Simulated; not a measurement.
**SiH₅ (doublet): trial inputs and their diagnosis at distance H1–H2 along a hydrogen transfer = 0.745 Å**

2 inputs are run for SiH₅ (doublet) as typed; the log has to tell whether the result can be used and what must change.

Computed with an electronic-structure code, Gaussian basis. Level: the settings change from run to run.

5 further runs of the same task are left out: 5 that didn't finish.

### Step 1. The geometry

The geometry derives from fragments relaxed apart (PBE0/def2-TZVP) and kept rigid, so it is no stationary point. A hydrogen atom is moved between rigid fragments.

6 atoms, charge 0, spin multiplicity 2.

Atoms are counted from 1 here; the program's logs count them from 0.

Bond lengths: H1–H2 0.745 Å, Si3–H4 1.486 Å, Si3–H5 1.486 Å, Si3–H6 1.486 Å. Angles: H4–Si3–H5 111.3°, H4–Si3–H6 111.3°, H5–Si3–H6 111.3°.

Coordinates:

```tsv
atom	x (Å)	y (Å)	z (Å)
H1	-2.6755	0.0000	0.0000
H2	-1.9305	0.0000	0.0000
Si3	0.1055	0.0000	0.0000
H4	0.5555	-1.4163	0.0000
H5	0.5555	0.7081	-1.2265
H6	0.5555	0.7081	1.2265
```

### Step 2. Attempt 1

in.yaml

```yaml
crystal:
  periodic: [false, false, false]
  atoms:
    - {symbol: H, position_ang: [-1.880503, 0.300000, 0.049999]}
    - {symbol: H, position_ang: [-1.930503, 0.000000, -0.000001]}
    - {symbol: Si, position_ang: [0.105497, 0.000000, 0.000000]}
    - {symbol: H, position_ang: [0.555471, -1.416253, 0.000000]}
    - {symbol: H, position_ang: [0.555471, 0.708126, -1.226511]}
    - {symbol: H, position_ang: [0.555470, 0.708127, 1.226511]}
basis:
  gaussian: {orbitals: 6-31G, fitting: {mean_field: def2-universal-jkfit}}
magnetization: {spin_polarized: true, initial_magnetization: 1}
correlation: {method: mp2, electrons: outside_noble_gas}
```

On the command line:

```console
> dft run in.yaml --threads 1 --pin off --events-out ev --progress --plain --max-ram 2393MiB
```

Log:

```text
Functional definition: HF
  name "HF"
  cite "Fock, Z. Phys. 61, 126 (1930) doi:10.1007/BF01340294"
  parent pbe
  exchange = exact_x
  correlation = 0
218 factors; integrals over basis functions are off by at most 8.1e-2 eV
mean field evaluation 1: about -7923.0708 eV, gradient 7.5e0 eV
mean field evaluation 2: about -7923.6294 eV, gradient 1.9e0 eV
mean field evaluation 4: about -7923.6914 eV, gradient 2.9e-1 eV
mean field -7923.69413841 eV, -291.1903887139 hartree, gradient 3.0e-6 eV, S^2 0.758693; 0 other end points of the search recorded, 0 dependent functions left out
5 core orbitals not correlated: weight in the atoms' cores, before any rotation towards them, 1.000 or more for the frozen orbitals, at most 0.000 for the correlated occupied ones
reference -7923.69413841 eV, -291.1903887139 hartree; 5, 4 occupied and 13, 14 virtual orbitals, 218 factors
second order -1.69363058 eV of doubles, -0.00000000 eV of singles
Total energy: -7925.38776899 eV, -291.2526284898 hartree
```

Run time: 0.15 s. Hardware: 1 thread of Intel Xeon Platinum 8259CL at 2.50GHz, shared host.

What is wrong: The run converged, which proves nothing about the input. One atom lies on top of another. The shortest distance is 0.31 Å, against 0.74 Å in the geometry of step 1. Its energy belongs to another geometry. To mend it, restore its position.

### Step 3. Attempt 2

in.yaml

```yaml
crystal:
  periodic: [false, false, false]
  atoms:
    - {symbol: H, position_ang: [-2.675503, 0.000000, -0.000001]}
    - {symbol: H, position_ang: [-1.930503, 0.000000, -0.000001]}
    - {symbol: Si, position_ang: [0.105497, 0.000000, 0.000000]}
    - {symbol: H, position_ang: [0.555471, -1.416253, 0.000000]}
    - {symbol: H, position_ang: [0.555471, 0.708126, -1.226511]}
    - {symbol: H, position_ang: [0.555470, 0.708127, 1.226511]}
basis:
  gaussian: {orbitals: 6-31G}
magnetization: {spin_polarized: true, initial_magnetization: 2}
hamiltonian: {xc: {name: PBE}}
correlation: {method: ccsdt, electrons: outside_noble_gas, diis_vectors: 12}
```

Same command.

Log:

```text
Error: a molecule whose nuclei and cores have a total charge of 19 cannot have a net charge of 0 together with 2 unpaired electrons
```

Wall time 0.06 s (1 thread of Intel Xeon Platinum 8259CL at 2.50GHz, shared host).

**Diagnosis.** The run was refused. The number of unpaired electrons doesn't fit the electron count. To mend it, make charge and initial_magnetization agree.

### Step 4. How the runs ended

```tsv
attempt	level	ended	cause	time
1	MP2 on UHF/6-31G	converged	one atom lies on top of another	0.15 s
2	CCSDT/6-31G	refused	the number of unpaired electrons doesn't fit the electron count	0.06 s
```

1 converged, 1 refused. The input that converges on a wrong geometry or spin is the dangerous one: no error points at it, so geometry and ⟨S²⟩ have to be checked.
